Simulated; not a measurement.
System: chalcopyrite AgAlSe2. Method: LDA (PAW).

Settings: plane-wave cutoff 520 eV, 8×8×8 k mesh, Fermi–Dirac smearing 0.01 eV, no spin polarisation, scalar-relativistic PAW data made under PBE.

The cell is scaled about its equilibrium volume:

Shape and atoms are relaxed at each volume.

```tsv
V (Å³/atom)	P (GPa)	direct gap at Γ (eV)	c (Å)	a (Å)
22.359	3.07	1.195	10.782	5.760
22.825	1.45	1.122	10.892	5.790
23.291	0.00	1.050	10.977	5.826
23.757	-1.30	0.983	11.061	5.862
24.223	-2.45	0.920	11.143	5.898
```

A straight line through the gaps at Γ against ln V gives a volume deformation potential dE_g(Γ)/d ln V of -3.4 eV: the gap at Γ widens under compression.

Measured, for comparison: band gap 2.55 eV (temperature not stated, no zero-point or thermal correction, direct or pseudo-direct at Γ; as tabulated in Ghosh et al. (2024), arXiv:2401.16805).

Note: the bulk modulus comes from volumes at which shape and atoms were relaxed.

Spin–orbit coupling is not included.
